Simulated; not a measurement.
# Al₂H₂ (triplet): one geometry, many settings at distance Al1–H3 = 3.493 Å, part 2 of 2

Gaussian basis; the settings change from run to run.

## 6. CCSD(T) on UHF/aug-cc-pVDZ

in.yaml reads:

```yaml
crystal:
  periodic: [false, false, false]
  atoms:
    - {symbol: Al, position_ang: [0.000000, -0.030615, -1.185514]}
    - {symbol: Al, position_ang: [0.000000, -0.030615, 1.359586]}
    - {symbol: H, position_ang: [0.000000, 3.088059, -2.758703]}
    - {symbol: H, position_ang: [0.000000, -1.449015, -1.901014]}
basis:
  gaussian: {orbitals: aug-cc-pVDZ}
magnetization: {spin_polarized: true, initial_magnetization: 2}
correlation: {method: ccsd_t, electrons: outside_noble_gas}
```

Started as:

```sh
> dft run in.yaml --threads 1 --pin off --events-out ev --progress --plain --max-ram 2393MiB
```

Log:

```text
Functional definition: HF
  name "HF"
  cite "Fock, Z. Phys. 61, 126 (1930) doi:10.1007/BF01340294"
  parent pbe
  exchange = exact_x
  correlation = 0
712 factors; integrals over basis functions are off by at most 5.1e-4 eV
mean field evaluation 1: about -13190.1067 eV, gradient 8.1e0 eV
mean field evaluation 2: about -13190.1071 eV, gradient 8.1e0 eV
mean field evaluation 4: about -13192.4947 eV, gradient 3.3e0 eV
mean field evaluation 8: about -13193.1952 eV, gradient 7.3e-1 eV
mean field evaluation 16: about -13193.3234 eV, gradient 3.1e-6 eV
mean field evaluation 32: about -13193.3234 eV, gradient 2.7e-6 eV
mean field evaluation 64: about -13193.3234 eV, gradient 2.6e-3 eV
mean field evaluation 96: about -13191.3181 eV, gradient 6.8e0 eV
mean field evaluation 128: about -13193.3230 eV, gradient 6.5e-2 eV
mean field evaluation 160: about -13193.2816 eV, gradient 3.0e-2 eV
mean field evaluation 192: about -13193.2805 eV, gradient 1.2e-1 eV
mean field evaluation 224: about -13193.2754 eV, gradient 5.8e-2 eV
mean field evaluation 256: about -13193.2764 eV, gradient 4.8e-2 eV
mean field evaluation 288: about -13193.0227 eV, gradient 8.9e-4 eV
mean field evaluation 320: about -13193.2816 eV, gradient 1.6e-2 eV
mean field evaluation 352: about -13191.6967 eV, gradient 2.4e0 eV
mean field evaluation 384: about -13191.7920 eV, gradient 9.4e-1 eV
mean field evaluation 416: about -13191.5290 eV, gradient 1.5e0 eV
mean field evaluation 448: about -13191.8536 eV, gradient 4.5e-1 eV
mean field evaluation 480: about -13188.0053 eV, gradient 6.8e0 eV
mean field evaluation 512: about -13189.4648 eV, gradient 6.1e0 eV
mean field evaluation 544: about -13193.2595 eV, gradient 7.9e-4 eV
mean field evaluation 576: about -13191.3879 eV, gradient 6.8e-1 eV
mean field evaluation 608: about -13191.2281 eV, gradient 2.9e-1 eV
mean field evaluation 640: about -13191.4184 eV, gradient 1.2e0 eV
mean field evaluation 672: about -13193.2821 eV, gradient 5.7e-6 eV
mean field -13193.32335585 eV, -484.8456905718 hartree, gradient 3.1e-6 eV, S^2 2.687494; 24 other end points of the search recorded, 0 dependent functions left out
determinant -13193.32335585 eV, -484.8456905718 hartree, with singles and doubles -13196.72512947 eV, -484.9707034466 hartree
determinant -13193.28211601 eV, -484.8441750354 hartree, with singles and doubles -13196.65661630 eV, -484.9681856339 hartree
determinant -13193.25946164 eV, -484.8433425029 hartree, with singles and doubles -13196.69893266 eV, -484.9697407313 hartree
determinant -13193.20272030 eV, -484.8412572972 hartree, with singles and doubles -13196.64112085 eV, -484.9676161865 hartree
determinant -13193.13725008 eV, -484.8388513109 hartree, with singles and doubles -13196.71494345 eV, -484.9703291172 hartree
determinant -13193.02271647 eV, -484.8346422785 hartree, with singles and doubles -13196.14199640 eV, -484.9492737014 hartree
determinant -13192.97146783 eV, -484.8327589256 hartree, with singles and doubles -13196.57880301 eV, -484.9653260484 hartree
determinant -13192.41275671 eV, -484.8122266706 hartree, with singles and doubles -13195.51245827 eV, -484.9261386020 hartree
determinant -13191.80739599 eV, -484.7899800746 hartree, with singles and doubles -13195.27864442 eV, -484.9175461014 hartree
determinant -13193.32335585 eV, -484.8456905718 hartree, with singles and doubles -13196.75177684 eV, -484.9716827193 hartree
determinant -13193.28211601 eV, -484.8441750354 hartree, with singles and doubles -13196.70730170 eV, -484.9700482880 hartree
determinant -13193.25946164 eV, -484.8433425029 hartree, with singles and doubles -13196.70812651 eV, -484.9700785993 hartree
determinant -13193.20272030 eV, -484.8412572972 hartree, with singles and doubles -13196.69777285 eV, -484.9696981091 hartree
determinant -13193.13725008 eV, -484.8388513109 hartree, with singles and doubles -13196.75596032 eV, -484.9718364593 hartree
determinant -13192.97146783 eV, -484.8327589256 hartree, with singles and doubles -13196.60668812 eV, -484.9663508072 hartree
determinant -13191.39890722 eV, -484.7749683892 hartree, with singles and doubles -13196.27982935 eV, -484.9543389690 hartree
10 core orbitals not correlated: weight in the atoms' cores, before any rotation towards them, 1.000 or more for the frozen orbitals, at most 0.000 for the correlated occupied ones
reference -13193.32335585 eV, -484.8456905718 hartree; 5, 3 occupied and 57, 59 virtual orbitals, 712 factors
second order -2.36654363 eV of doubles, -0.00000000 eV of singles
cycle   1  -3.42841980 eV  change    1.2e-6 eV  update   4.3e-6
cycle   2  -3.42841757 eV  change    2.2e-6 eV  update   3.6e-6
cycle   3  -3.42841377 eV  change    3.8e-6 eV  update   2.8e-6
cycle   4  -3.42840962 eV  change    4.2e-6 eV  update   1.8e-6
perturbative correction -0.17726611 eV, -0.0065144095 hartree
Total energy: -13196.92903158 eV, -484.9781967109 hartree
```

It took 38 s on 1 thread of Intel Xeon 6975P-C, shared host; peak memory 0.28 GiB.

From the report: ⟨S²⟩ of the determinant 2.687 (pure triplet: 2.00); correlation -3.6057 eV; T1 0.089; largest double amplitude 0.06. The determinant is far from a pure spin state, so its energy mixes those of several spin states (harmless only where they are near-degenerate, as at dissociation).

## 7. All runs side by side

Where basis and cores are those of an earlier FCI/6-31G run (-13194.0842 eV), and the state is the same kind, the miss against it is given.

```
                     level         correlated  functions  energy (eV)  from FCI (meV)    time
          MP2 on UHF/6-31G                all         30  -13193.2241                  0.93 s
   CCSDT(Q)/B on UHF/6-31G  outside noble gas         30  -13194.0814             2.8     9 s
          MP2 on UHF/6-31G            valence         30  -13193.0412          1043.0  0.84 s
    CCSD(T) on UHF/cc-pVDZ                all         46  -13197.0354                    44 s
CCSD(T) on UHF/aug-cc-pVDZ  outside noble gas         72  -13196.9290                    38 s
```

## 8. Outcome

The summary covers parts 1 to 2.

| quantity | value |
| --- | --- |
| runs | 5 |
| quickest | MP2 on UHF/6-31G, 0.84 s |
| slowest | CCSD(T) on UHF/cc-pVDZ, 44 s |

**Reading.** Total energies in different bases, with other cores or another treatment of relativity can't be set against each other. CCSD(T) on UHF/cc-pVDZ took 52 times as long as MP2 on UHF/6-31G; the jobs differ in more than the method. Among the correlated runs with a miss given, it spans +3 to +1043 meV.
